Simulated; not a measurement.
# AlN (singlet): the correlation ladder at distance Al1–N2 = 1.320 Å, 6-31G

Aim: climb from Hartree-Fock through coupled cluster and multireference methods for AlN (singlet) at one geometry and basis, and see what each rung misses.

The runs use an electronic-structure code, Gaussian basis; 6-31G, core rule «outside noble gas», up to 6 orbitals frozen.

To be run: UHF; CCSD(T) on RHF; CCSD(T) on UHF; BCCD(T) on RHF; CISD; CCSDT(Q) on RHF; CCSDT(Q) on UHF; CISDTQ; CCSDTQ on RHF; CCSDTQ on UHF; CASSCF and MRCISD+Q, 2 electrons in 2 orbitals; CASSCF and NEVPT2, 2 electrons in 2 orbitals; CASSCF and MRCISD+Q, 8 electrons in 8 orbitals; CASSCF and MRCISD+Q(relaxed), 8 electrons in 8 orbitals; CASSCF and NEVPT2, 8 electrons in 8 orbitals; Full CI.

22 further runs of the same task are left out: 3 for a known fault of the program, 15 that didn't finish, 4 set aside as unsound or not needed.

**1. The geometry**

The geometry derives from a PBE0/def2-TZVP stationary point (not a proven minimum). One bond is set to the value named and the two fragments are kept rigid.

2 atoms, charge 0, spin multiplicity 1.

Atoms are counted from 1 here; the program's logs count them from 0.

Bond lengths: Al1–N2 1.320 Å.

Coordinates:

```mol
AlN
  3D, bonds by distance, orders not assigned

  2  1  0  0  0  0  0  0  0  0999 V2000
    0.0000    0.0000    0.0000 Al  0  0
    0.0000    0.0000    1.3200 N   0  0
  1  2  8  0
M  END
```

In the tables R marks a restricted determinant and U an unrestricted one; 'valence' is the active space of 8 electrons in 8 orbitals; 'pair' is the active space of 2 electrons in 2 orbitals; energies count from the table's Hartree-Fock row.

**2. UHF**

in.yaml

```yaml
crystal:
  periodic: [false, false, false]
  atoms:
    - {symbol: Al, position_ang: [0.000000, 0.000000, 0.000000]}
    - {symbol: N, position_ang: [0.000000, 0.000000, 1.320000]}
basis:
  gaussian: {orbitals: 6-31G}
magnetization: {spin_polarized: true, initial_magnetization: 0}
hamiltonian: {xc: hf}
output: {orbitals: {seedname: orbitals}}
```

Command:

```
$ dft run in.yaml --threads 1 --pin off --events-out ev --progress --plain --max-ram 2393MiB
```

Output:

```text
Functional definition: HF
  name "HF"
  cite "Fock, Z. Phys. 61, 126 (1930) doi:10.1007/BF01340294"
  parent pbe
  exchange = exact_x
  correlation = 0
275 factors; integrals over basis functions are off by at most 1.0e-4 eV
mean field evaluation 1: about -8041.9704 eV, gradient 4.1e1 eV
mean field evaluation 2: about -8041.9858 eV, gradient 4.1e1 eV
mean field evaluation 4: about -8052.4966 eV, gradient 2.7e0 eV
mean field evaluation 8: about -8052.9929 eV, gradient 1.3e-1 eV
mean field evaluation 16: about -8052.9935 eV, gradient 1.2e-4 eV
mean field evaluation 32: about -8053.6960 eV, gradient 1.5e0 eV
mean field evaluation 64: about -8053.0610 eV, gradient 1.4e0 eV
mean field evaluation 96: about -8052.9942 eV, gradient 1.7e0 eV
mean field evaluation 128: about -8048.9441 eV, gradient 2.5e0 eV
mean field evaluation 160: about -8053.1406 eV, gradient 1.9e-5 eV
mean field -8054.86263132 eV, -296.0107419189 hartree, gradient 2.0e-5 eV, S^2 1.162323; 6 other end points of the search recorded, 0 dependent functions left out
reference -8054.86263132 eV, -296.0107419189 hartree; 10, 10 occupied and 12, 12 virtual orbitals, 275 factors
Total energy: -8054.86263132 eV, -296.0107419189 hartree
```

Run time: 0.39 s. Hardware: 1 thread of AMD EPYC 7B13, shared host.

From the report: ⟨S²⟩ of the determinant 1.162 (pure singlet: 0.00). The determinant is far from a pure spin state, so its energy mixes those of several spin states (harmless only where they are near-degenerate, as at dissociation).

The unrestricted solution breaks the spin symmetry, so the restricted determinant is unstable here.

**3. CCSD(T) on RHF**

in.yaml

```yaml
crystal:
  periodic: [false, false, false]
  atoms:
    - {symbol: Al, position_ang: [0.000000, 0.000000, 0.000000]}
    - {symbol: N, position_ang: [0.000000, 0.000000, 1.320000]}
basis:
  gaussian: {orbitals: 6-31G}
magnetization: {spin_polarized: false}
correlation: {method: ccsd_t, electrons: outside_noble_gas}
```

Same command.

Output, shortened:

```text
Functional definition: HF
  name "HF"
  cite "Fock, Z. Phys. 61, 126 (1930) doi:10.1007/BF01340294"
  parent pbe
[...]
275 factors; integrals over basis functions are off by at most 1.0e-4 eV
[...]
mean field -8052.99353339 eV, -295.9420538370 hartree, gradient 4.0e-6 eV, S^2 0.000000; 3 other end points of the search recorded, 0 dependent functions left out; unrestricted orbitals would lower it
[...]
determinant -8052.99353339 eV, -295.9420538370 hartree, with singles and doubles -8058.39332066 eV, -296.1404923589 hartree
determinant -8049.83165873 eV, -295.8258570866 hartree, with singles and doubles -8053.08487282 eV, -295.9454104990 hartree
[...]
unrestricted determinant -8054.86263132 eV, -296.0107419189 hartree, S^2 1.1623
6 core orbitals not correlated: weight in the atoms' cores, before any rotation towards them, 0.999 or more for the frozen orbitals, at most 0.001 for the correlated occupied ones
reference -8052.99353339 eV, -295.9420538370 hartree; 4, 4 occupied and 12, 12 virtual orbitals, 275 factors
second order -4.36861629 eV of doubles, -0.00000000 eV of singles
cycle   1  -5.41488350 eV  change   -1.5e-2 eV  update   4.9e-3
[...]
cycle  10  -5.41859786 eV  change   -3.0e-7 eV  update   1.1e-6
perturbative correction -0.47100235 eV, -0.0173090171 hartree
WARN: the results are in doubt because among natural orbitals full CI differs from the method by +0.099 eV
Total energy: -8058.88313360 eV, -296.1584926526 hartree
In doubt: among natural orbitals full CI differs from the method by +0.099 eV
```

Run time: 0.66 s. Hardware: 1 thread of AMD EPYC 7B13, shared host.

From the report: correlation -5.8896 eV; T1 0.119; largest double amplitude 0.32. Mind the lines of doubt at the end of the log.

**4. CCSD(T) on UHF**

Changes to in.yaml since step 3:

```diff
@@ -7,3 +7,3 @@
   gaussian: {orbitals: 6-31G}
-magnetization: {spin_polarized: false}
+magnetization: {spin_polarized: true, initial_magnetization: 0}
 correlation: {method: ccsd_t, electrons: outside_noble_gas}
```

Launched as before.

Output, shortened:

```text
Functional definition: HF
  name "HF"
  cite "Fock, Z. Phys. 61, 126 (1930) doi:10.1007/BF01340294"
  parent pbe
[...]
275 factors; integrals over basis functions are off by at most 1.0e-4 eV
[...]
mean field -8054.86263132 eV, -296.0107419189 hartree, gradient 2.9e-6 eV, S^2 1.162323; 14 other end points of the search recorded, 0 dependent functions left out
determinant -8054.86263132 eV, -296.0107419189 hartree, with singles and doubles -8058.22918271 eV, -296.1344604007 hartree
determinant -8053.14055508 eV, -295.9474567845 hartree, with singles and doubles -8056.64799936 eV, -296.0763529843 hartree
determinant -8051.44616592 eV, -295.8851891313 hartree, with singles and doubles -8054.39750318 eV, -295.9936487752 hartree
determinant -8052.99353339 eV, -295.9420538370 hartree, with singles and doubles -8058.39284181 eV, -296.1404747616 hartree
6 core orbitals not correlated: weight in the atoms' cores, before any rotation towards them, 0.999 or more for the frozen orbitals, at most 0.001 for the correlated occupied ones
reference -8054.86263132 eV, -296.0107419189 hartree; 4, 4 occupied and 12, 12 virtual orbitals, 275 factors
second order -2.83212780 eV of doubles, -0.00000000 eV of singles
cycle   1  -3.37071259 eV  change   -4.2e-3 eV  update   1.4e-2
[...]
cycle  12  -3.50994045 eV  change   -3.0e-6 eV  update   6.0e-6
perturbative correction -0.18152575 eV, -0.0066709483 hartree
WARN: the results are in doubt because among natural orbitals full CI differs from the method by -0.186 eV
Total energy: -8058.55409751 eV, -296.1464007995 hartree
In doubt: among natural orbitals full CI differs from the method by -0.186 eV
```

Run time: 2.1 s. Hardware: 1 thread of AMD EPYC 7B13, shared host.

From the report: ⟨S²⟩ of the determinant 1.162 (pure singlet: 0.00); correlation -3.6915 eV; T1 0.088; largest double amplitude 0.19. The determinant is far from a pure spin state, so its energy mixes those of several spin states (harmless only where they are near-degenerate, as at dissociation). The program marks this result as in doubt; its last lines say why.

**5. BCCD(T) on RHF**

in.yaml

```yaml
crystal:
  periodic: [false, false, false]
  atoms:
    - {symbol: Al, position_ang: [0.000000, 0.000000, 0.000000]}
    - {symbol: N, position_ang: [0.000000, 0.000000, 1.320000]}
basis:
  gaussian: {orbitals: 6-31G}
magnetization: {spin_polarized: false}
correlation: {method: bccd_t, electrons: outside_noble_gas}
```

Same command.

Output, shortened:

```text
Functional definition: HF
  name "HF"
  cite "Fock, Z. Phys. 61, 126 (1930) doi:10.1007/BF01340294"
  parent pbe
[...]
275 factors; integrals over basis functions are off by at most 1.0e-4 eV
[...]
mean field -8052.99353339 eV, -295.9420538370 hartree, gradient 4.0e-6 eV, S^2 0.000000; 3 other end points of the search recorded, 0 dependent functions left out; unrestricted orbitals would lower it
[...]
determinant -8052.99353339 eV, -295.9420538370 hartree, with singles and doubles -8058.39332066 eV, -296.1404923589 hartree
determinant -8049.83165873 eV, -295.8258570866 hartree, with singles and doubles -8053.08487282 eV, -295.9454104990 hartree
[...]
unrestricted determinant -8054.86263132 eV, -296.0107419189 hartree, S^2 1.1623
6 core orbitals not correlated: weight in the atoms' cores, before any rotation towards them, 0.999 or more for the frozen orbitals, at most 0.001 for the correlated occupied ones
reference -8052.99353339 eV, -295.9420538370 hartree; 4, 4 occupied and 12, 12 virtual orbitals, 275 factors
second order -4.36861629 eV of doubles, -0.00000000 eV of singles
cycle   1  -4.55841114 eV  change    8.4e-1 eV  update   1.7e-1
[...]
cycle  14  -5.27920502 eV  change   -8.5e-6 eV  update   1.2e-6
perturbative correction -0.47911033 eV, -0.0176069799 hartree
Total energy: -8058.75184874 eV, -296.1536680230 hartree
```

Run time: 0.79 s. Hardware: 1 thread of AMD EPYC 7B13, shared host.

From the report: correlation -5.7583 eV; largest double amplitude 0.33.

**6. CISD**

Changes to in.yaml since step 5:

```diff
@@ -7,3 +7,2 @@
   gaussian: {orbitals: 6-31G}
-magnetization: {spin_polarized: false}
-correlation: {method: bccd_t, electrons: outside_noble_gas}
+correlation: {active_space: {ras: {orbitals: [4, 0, 12], electrons: 8, max_holes: 2, max_particles: 2}, fixed_orbitals: true}}
```

Same command.

Output:

```text
Functional definition: HF
  name "HF"
  cite "Fock, Z. Phys. 61, 126 (1930) doi:10.1007/BF01340294"
  parent pbe
  exchange = exact_x
  correlation = 0
275 factors; integrals over basis functions are off by at most 1.0e-4 eV
mean field evaluation 1: about -8041.9704 eV, gradient 5.8e1 eV
mean field evaluation 2: about -8041.9858 eV, gradient 5.8e1 eV
mean field evaluation 4: about -8052.4966 eV, gradient 3.9e0 eV
mean field evaluation 8: about -8052.9929 eV, gradient 1.9e-1 eV
mean field evaluation 16: about -8050.4074 eV, gradient 9.0e0 eV
mean field evaluation 32: about -8052.6149 eV, gradient 9.8e0 eV
mean field -8052.99353339 eV, -295.9420538370 hartree, gradient 4.0e-6 eV, S^2 0.000000; 2 other end points of the search recorded, 0 dependent functions left out
reference -8052.99353339 eV, -295.9420538370 hartree; 10, 10 occupied and 12, 12 virtual orbitals, 275 factors
state -8057.79424117 eV, -296.1184765940 hartree
Total energy: -8057.79424117 eV, -296.1184765940 hartree
```

Wall time 0.27 s (1 thread of AMD EPYC 7B13, shared host).

From the report: 889 determinants.

**7. CCSDT(Q) on RHF**

in.yaml

```yaml
crystal:
  periodic: [false, false, false]
  atoms:
    - {symbol: Al, position_ang: [0.000000, 0.000000, 0.000000]}
    - {symbol: N, position_ang: [0.000000, 0.000000, 1.320000]}
basis:
  gaussian: {orbitals: 6-31G}
magnetization: {spin_polarized: false}
correlation: {method: ccsdt_q, electrons: outside_noble_gas}
```

Launched as before.

Output, shortened:

```text
Functional definition: HF
  name "HF"
  cite "Fock, Z. Phys. 61, 126 (1930) doi:10.1007/BF01340294"
  parent pbe
[...]
456 factors; integrals over basis functions are off by at most 1.2e-7 eV
[...]
mean field -8052.99355950 eV, -295.9420547965 hartree, gradient 5.2e-6 eV, S^2 0.000000; 3 other end points of the search recorded, 0 dependent functions left out; unrestricted orbitals would lower it
[...]
determinant -8052.99355950 eV, -295.9420547965 hartree, with singles and doubles -8058.39335439 eV, -296.1404935985 hartree
determinant -8049.83169388 eV, -295.8258583781 hartree, with singles and doubles -8053.08492973 eV, -295.9454125905 hartree
[...]
unrestricted determinant -8054.86266846 eV, -296.0107432839 hartree, S^2 1.1623
6 core orbitals not correlated: weight in the atoms' cores, before any rotation towards them, 0.999 or more for the frozen orbitals, at most 0.001 for the correlated occupied ones
reference -8052.99355950 eV, -295.9420547965 hartree; 4, 4 occupied and 12, 12 virtual orbitals, 456 factors
second order -4.36863429 eV of doubles, -0.00000000 eV of singles
cycle   1  -4.23393168 eV  change    1.3e-1 eV  update   2.2e-1
[...]
cycle  22  -5.75074027 eV  change   -1.8e-7 eV  update   6.9e-8
perturbative correction -0.08433987 eV, -0.0030994331 hartree
Total energy: -8058.82863964 eV, -296.1564900365 hartree
```

Run time: 1.3 s. Hardware: 1 thread of AMD EPYC 7B13, shared host.

From the report: correlation -5.8351 eV; T1 0.112; largest double amplitude 0.40.

**8. CCSDT(Q) on UHF**

Changes to in.yaml since step 7:

```diff
@@ -7,3 +7,3 @@
   gaussian: {orbitals: 6-31G}
-magnetization: {spin_polarized: false}
+magnetization: {spin_polarized: true, initial_magnetization: 0}
 correlation: {method: ccsdt_q, electrons: outside_noble_gas}
```

Same command.

Output, shortened:

```text
Functional definition: HF
  name "HF"
  cite "Fock, Z. Phys. 61, 126 (1930) doi:10.1007/BF01340294"
  parent pbe
[...]
456 factors; integrals over basis functions are off by at most 1.2e-7 eV
[...]
mean field -8054.86266846 eV, -296.0107432840 hartree, gradient 1.3e-6 eV, S^2 1.162332; 14 other end points of the search recorded, 0 dependent functions left out
determinant -8054.86266846 eV, -296.0107432840 hartree, with singles and doubles -8058.22922041 eV, -296.1344617861 hartree
determinant -8053.14058957 eV, -295.9474580520 hartree, with singles and doubles -8056.64804322 eV, -296.0763545961 hartree
determinant -8051.44620227 eV, -295.8851904671 hartree, with singles and doubles -8054.39752735 eV, -295.9936496634 hartree
determinant -8052.99355950 eV, -295.9420547965 hartree, with singles and doubles -8058.39287351 eV, -296.1404759264 hartree
6 core orbitals not correlated: weight in the atoms' cores, before any rotation towards them, 0.999 or more for the frozen orbitals, at most 0.001 for the correlated occupied ones
reference -8054.86266846 eV, -296.0107432840 hartree; 4, 4 occupied and 12, 12 virtual orbitals, 456 factors
second order -2.83212293 eV of doubles, -0.00000000 eV of singles
cycle   1  -2.91064616 eV  change   -7.9e-2 eV  update   9.4e-2
[...]
cycle  33  -3.85926547 eV  change   -2.3e-7 eV  update   9.1e-8
perturbative correction -0.09828241 eV, -0.0036118119 hartree
Total energy: -8058.82021634 eV, -296.1561804859 hartree
```

It took 5.5 s on 1 thread of AMD EPYC 7B13, shared host.

From the report: ⟨S²⟩ of the determinant 1.162 (pure singlet: 0.00); correlation -3.9575 eV; T1 0.123; largest double amplitude 0.35. The determinant is far from a pure spin state, so its energy mixes those of several spin states (harmless only where they are near-degenerate, as at dissociation).

**9. CISDTQ**

in.yaml

```yaml
crystal:
  periodic: [false, false, false]
  atoms:
    - {symbol: Al, position_ang: [0.000000, 0.000000, 0.000000]}
    - {symbol: N, position_ang: [0.000000, 0.000000, 1.320000]}
basis:
  gaussian: {orbitals: 6-31G}
correlation: {active_space: {ras: {orbitals: [4, 0, 12], electrons: 8, max_holes: 4, max_particles: 4}, fixed_orbitals: true}}
```

The command is unchanged.

Output:

```text
Functional definition: HF
  name "HF"
  cite "Fock, Z. Phys. 61, 126 (1930) doi:10.1007/BF01340294"
  parent pbe
  exchange = exact_x
  correlation = 0
275 factors; integrals over basis functions are off by at most 1.0e-4 eV
mean field evaluation 1: about -8041.9704 eV, gradient 5.8e1 eV
mean field evaluation 2: about -8041.9858 eV, gradient 5.8e1 eV
mean field evaluation 4: about -8052.4966 eV, gradient 3.9e0 eV
mean field evaluation 8: about -8052.9929 eV, gradient 1.9e-1 eV
mean field evaluation 16: about -8050.4074 eV, gradient 9.0e0 eV
mean field evaluation 32: about -8052.6149 eV, gradient 9.8e0 eV
mean field -8052.99353339 eV, -295.9420538370 hartree, gradient 4.0e-6 eV, S^2 0.000000; 2 other end points of the search recorded, 0 dependent functions left out
reference -8052.99353339 eV, -295.9420538370 hartree; 10, 10 occupied and 12, 12 virtual orbitals, 275 factors
state -8058.72569368 eV, -296.1527068423 hartree
Total energy: -8058.72569368 eV, -296.1527068423 hartree
```

Wall time 0.97 s (1 thread of AMD EPYC 7B13, shared host).

From the report: 71,423 determinants.

**10. CCSDTQ on RHF**

in.yaml

```yaml
crystal:
  periodic: [false, false, false]
  atoms:
    - {symbol: Al, position_ang: [0.000000, 0.000000, 0.000000]}
    - {symbol: N, position_ang: [0.000000, 0.000000, 1.320000]}
basis:
  gaussian: {orbitals: 6-31G}
magnetization: {spin_polarized: false}
correlation: {method: ccsdtq, electrons: outside_noble_gas}
```

The command is unchanged.

Output, shortened:

```text
Functional definition: HF
  name "HF"
  cite "Fock, Z. Phys. 61, 126 (1930) doi:10.1007/BF01340294"
  parent pbe
[...]
456 factors; integrals over basis functions are off by at most 1.2e-7 eV
[...]
mean field -8052.99355950 eV, -295.9420547965 hartree, gradient 5.2e-6 eV, S^2 0.000000; 3 other end points of the search recorded, 0 dependent functions left out; unrestricted orbitals would lower it
[...]
determinant -8052.99355950 eV, -295.9420547965 hartree, with singles and doubles -8058.39335439 eV, -296.1404935985 hartree
determinant -8049.83169388 eV, -295.8258583781 hartree, with singles and doubles -8053.08492973 eV, -295.9454125905 hartree
[...]
unrestricted determinant -8054.86266846 eV, -296.0107432839 hartree, S^2 1.1623
6 core orbitals not correlated: weight in the atoms' cores, before any rotation towards them, 0.999 or more for the frozen orbitals, at most 0.001 for the correlated occupied ones
reference -8052.99355950 eV, -295.9420547965 hartree; 4, 4 occupied and 12, 12 virtual orbitals, 456 factors
second order -4.36863429 eV of doubles, -0.00000000 eV of singles
cycle   1  -4.23393224 eV  change    1.3e-1 eV  update   2.2e-1
[...]
cycle  23  -5.79132452 eV  change    1.6e-7 eV  update   1.8e-7
Total energy: -8058.78488401 eV, -296.1548820469 hartree
```

Wall time 5.5 s (1 thread of AMD EPYC 7B13, shared host).

From the report: correlation -5.7913 eV; T1 0.112; largest double amplitude 0.40.

**11. CCSDTQ on UHF**

Changes to in.yaml since step 10:

```diff
@@ -7,3 +7,3 @@
   gaussian: {orbitals: 6-31G}
-magnetization: {spin_polarized: false}
+magnetization: {spin_polarized: true, initial_magnetization: 0}
 correlation: {method: ccsdtq, electrons: outside_noble_gas}
```

Same command.

Output, shortened:

```text
Functional definition: HF
  name "HF"
  cite "Fock, Z. Phys. 61, 126 (1930) doi:10.1007/BF01340294"
  parent pbe
[...]
456 factors; integrals over basis functions are off by at most 1.2e-7 eV
[...]
mean field -8054.86266846 eV, -296.0107432840 hartree, gradient 1.3e-6 eV, S^2 1.162332; 14 other end points of the search recorded, 0 dependent functions left out
determinant -8054.86266846 eV, -296.0107432840 hartree, with singles and doubles -8058.22922041 eV, -296.1344617861 hartree
determinant -8053.14058957 eV, -295.9474580520 hartree, with singles and doubles -8056.64804322 eV, -296.0763545961 hartree
determinant -8051.44620227 eV, -295.8851904671 hartree, with singles and doubles -8054.39752735 eV, -295.9936496634 hartree
determinant -8052.99355950 eV, -295.9420547965 hartree, with singles and doubles -8058.39287351 eV, -296.1404759264 hartree
6 core orbitals not correlated: weight in the atoms' cores, before any rotation towards them, 0.999 or more for the frozen orbitals, at most 0.001 for the correlated occupied ones
reference -8054.86266846 eV, -296.0107432840 hartree; 4, 4 occupied and 12, 12 virtual orbitals, 456 factors
second order -2.83212293 eV of doubles, -0.00000000 eV of singles
cycle   1  -2.91064616 eV  change   -7.9e-2 eV  update   9.5e-2
[...]
cycle  32  -3.92121357 eV  change    7.5e-7 eV  update   4.9e-7
Total energy: -8058.78388203 eV, -296.1548452248 hartree
```

It took 32 s on 1 thread of AMD EPYC 7B13, shared host; peak memory 0.25 GiB.

From the report: ⟨S²⟩ of the determinant 1.162 (pure singlet: 0.00); correlation -3.9212 eV; T1 0.131; largest double amplitude 0.39. The determinant is far from a pure spin state, so its energy mixes those of several spin states (harmless only where they are near-degenerate, as at dissociation).

(Continued in part 2 of 2.)
